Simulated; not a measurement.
**BSiN (triplet): inputs that go wrong**

2 inputs are run for BSiN (triplet) as typed; the log has to tell whether the result can be used and what must change.

Program: an electronic-structure code, Gaussian basis. Level of theory: the settings change from run to run. These are calculated values, not measurements.

22 further runs of the same task are left out: 2 for a known fault of the program, 10 that didn't finish, 10 set aside as unsound or not needed.

## 1. What is computed

The geometry is a PBE0/def2-TZVP stationary point (not a proven minimum) of the parent state, kept for this charge and spin.

3 atoms, charge 0, spin multiplicity 3.

Atoms are counted from 1 here; the program's logs count them from 0.

Bond lengths: B1–N2 1.366 Å, N2–Si3 1.578 Å. Angles: B1–N2–Si3 180.0°.

## 2. Attempt 1

in.yaml

```yaml
crystal:
  periodic: [false, false, false]
  atoms:
    - {symbol: B, position_ang: [0.000000, 0.000000, 1.436730]}
    - {symbol: N, position_ang: [0.000000, 0.000000, 0.070506]}
    - {symbol: Si, position_ang: [0.000000, 0.000000, -1.507236]}
basis:
  gaussian: {orbitals: STO-3G}
magnetization: {spin_polarized: false, initial_magnetization: 2}
correlation: {method: sc_nevpt2, electrons: outside_noble_gas, active_space: {window: {electrons: 4, orbitals: 4}, states: [{multiplicity: 3, irrep: E1u, weights: [1]}]}}
accuracy: high
```

Launch:

```bash
$ dft run in.yaml --threads 1 --pin off --events-out ev --progress --plain --max-ram 2393MiB
```

Log:

```text
Functional definition: HF
  name "HF"
  cite "Fock, Z. Phys. 61, 126 (1930) doi:10.1007/BF01340294"
  parent pbe
  exchange = exact_x
  correlation = 0
326 factors; integrals over basis functions are off by at most 2.8e-8 eV
mean field evaluation 1: about -9890.1278 eV, gradient 1.9e1 eV
mean field evaluation 2: about -9890.1677 eV, gradient 1.9e1 eV
mean field evaluation 4: about -9892.6078 eV, gradient 4.0e0 eV
mean field evaluation 8: about -9892.8329 eV, gradient 1.8e-1 eV
mean field evaluation 16: about -9892.8350 eV, gradient 6.4e-5 eV
mean field evaluation 32: about -9890.3593 eV, gradient 2.5e-8 eV
mean field evaluation 64: about -9892.8350 eV, gradient 1.3e-3 eV
mean field evaluation 96: about -9890.2676 eV, gradient 2.9e0 eV
mean field evaluation 128: about -9892.8350 eV, gradient 3.6e-7 eV
mean field -9892.83495393 eV, -363.5549789524 hartree, gradient 2.9e-8 eV, S^2 2.000000; 7 other end points of the search recorded, 0 dependent functions left out
reference -9892.83495393 eV, -363.5549789524 hartree; 14, 12 occupied and 5, 7 virtual orbitals, 326 factors
Error: the irrep E1u is not accepted for these orbitals, which take A1, B1, B2, A2, or 1 to 4
```

Run time: 4.9 s. Hardware: 1 thread of Intel Xeon at 2.50GHz, shared host.

What is wrong: The run stopped with an error. The symmetry label isn't in the molecule's group. Fix: name an irrep that the log lists.

## 3. Attempt 2

in.yaml

```yaml
crystal:
  periodic: [false, false, false]
  atoms:
    - {symbol: B, position_ang: [0.000000, 0.000000, 1.436730]}
    - {symbol: N, position_ang: [0.000000, 0.000000, 0.070506]}
    - {symbol: Si, position_ang: [0.000000, 0.000000, -1.507236]}
basis:
  gaussian: {orbitals: cc-pVDZ, fitting: {mean_field: def2-universal-jkfit}}
magnetization: {spin_polarized: false, initial_magnetization: 2}
correlation: {method: fic_mrcisd_q, electrons: valence, active_space: {window: {electrons: 2, orbitals: 1}}}
scf: {lower_state_search: off}
```

Same command.

Log:

```text
Functional definition: HF
  name "HF"
  cite "Fock, Z. Phys. 61, 126 (1930) doi:10.1007/BF01340294"
  parent pbe
  exchange = exact_x
  correlation = 0
these checks for a lower state are left out or cut short: stability, starts, cluster_reference, orbital_swaps, neighbouring_geometries, increment
280 factors; integrals over basis functions are off by at most 3.8e-2 eV
mean field evaluation 1: about -10008.8124 eV, gradient 3.2e1 eV
mean field evaluation 2: about -10010.0819 eV, gradient 2.7e1 eV
mean field evaluation 4: about -10012.5133 eV, gradient 2.6e0 eV
mean field evaluation 8: about -10012.5626 eV, gradient 2.2e-1 eV
mean field -10012.56890775 eV, -367.9551205970 hartree, gradient 8.1e-7 eV, S^2 2.000000; 0 other end points of the search recorded, 0 dependent functions left out
reference -10012.56890775 eV, -367.9551205970 hartree; 14, 12 occupied and 32, 34 virtual orbitals, 280 factors
Error: 2 electrons in 1 orbitals form no window around the highest filled level of the reference
```

Run time: 1.4 s. Hardware: 1 thread of Intel Xeon at 2.50GHz, shared host.

Diagnosis: The run stopped with an error. The active window can't be built from these electrons and orbitals. Fix: choose counts that fit the spin, the electrons and the basis.

## 4. How the runs ended

```
attempt                  level                ended                                                               cause   time
      1     NEVPT2(4,4)/STO-3G  stopped by an error                    the symmetry label isn't in the molecule's group  4.9 s
      2  MRCISD+Q(2,1)/cc-pVDZ  stopped by an error  the active window can't be built from these electrons and orbitals  1.4 s
```

2 stopped by an error.
